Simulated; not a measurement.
**Property card for CdSe**

CdSe:
```
CdSe
1.0
    0.00000     3.09813     3.09813
    3.09813     0.00000     3.09813
    3.09813     3.09813     0.00000
Se Cd
1 1
Direct
  0.75000   0.75000   0.75000
  0.00000   0.00000   0.00000
```

Space group F-43m (No. 216), zinc blende; conventional cell a = b = c = 6.1963 Å, α = β = γ = 90.00°.

Method: PBE in a plane-wave PAW code. Geometry: relaxed at this level of theory. Other levels are named where they apply.

**Cell and energy**

- Volume per atom = 29.74 Å³
- Density = 5.34 g/cm³
- Formation energy from the elements (no fitted shifts) = -0.63 eV/atom

**Electronic structure**

* **Band gap**: 0.49 eV (direct)
* **Valence-band maximum**: at Γ
* **Conduction-band minimum**: at Γ
* **Electron effective mass**: 0.052 mₑ (isotropic)
* **Electron effective mass with spin–orbit coupling**: 0.047 mₑ (isotropic)
* **Hole effective mass, band 1 of 3 at the edge**: 0.73 along [100], 3.3 along [110], 1.5 along [111] (mₑ)
* **Hole effective mass, band 2 of 3 at the edge**: 0.73 along [100], 0.73 along [110], 1.5 along [111] (mₑ)
* **Hole effective mass, band 3 of 3 at the edge**: 0.053 along [100], 0.050 along [110], 0.049 along [111] (mₑ)
* **HSE06 gap on the PBE cell**: 1.41 eV
* **Gap with spin–orbit coupling**: 0.37 eV
* **Z2 indices of the occupied bands with spin–orbit coupling**: 0;(000)

**Mechanics**

- Bulk modulus (Birch–Murnaghan fit): 44.7 GPa
- Pressure derivative B′: 4.7
- Elastic constants (relaxed ions, GPa): C11 = 56.5, C12 = 38.9, C44 = 21.7
- Mechanical stability: stable (all eigenvalues of C positive)
- Hill bulk and shear moduli: 44.8 and 15.1 GPa
- Young's modulus: 40.7 GPa
- Poisson's ratio: 0.35
- Debye temperature from the elastic constants: 182 K
- Piezoelectric stress constants (proper, relaxed ions, C/m²): e14 = e25 = e36 = -0.05

**Dielectric response**

- Electronic dielectric constant ε∞ (DFPT): 8.09
- Static dielectric constant ε0 (ions relaxed, cell fixed): 12.1
- Born charges (a third of the trace): Se -2.32, Cd +2.32 e

**Phonons**

Highest zone-centre frequency (without LO–TO term): 154 cm⁻¹
Zone-centre stability: no imaginary mode at Γ
Dynamical stability on the path: stable (no imaginary branch)
Zero-point energy: 21.5 meV/atom
Vibrational entropy at 300 K: 44.3 J/(K·mol of atoms)

**Charges**

* **Bader charges**: Se -0.72, Cd +0.72 e

Measured values beside these (the calculation is for a static lattice, so differences also hold thermal and zero-point effects unless the basis says static lattice):

| quantity | measured | PBE | basis and source |
|---|---|---|---|
| gap (eV) | 1.77 | 0.49 (0.37 with spin–orbit coupling); HSE06 1.41 | 0 K or low temperature; as given in arXiv:1206.3780 |
| a (Å) | 6.077 | 6.196 | room temperature; as given in arXiv:1206.3780 |

The cell was relaxed with PBE under the symmetry of its start. Signs of piezoelectric constants follow the polarity of the cell as given. The references are the lowest solids computed at this level, not always the standard phases. Spin–orbit coupling is left out wherever it is not named.

Potentials: the later of the program's two PAW sets.
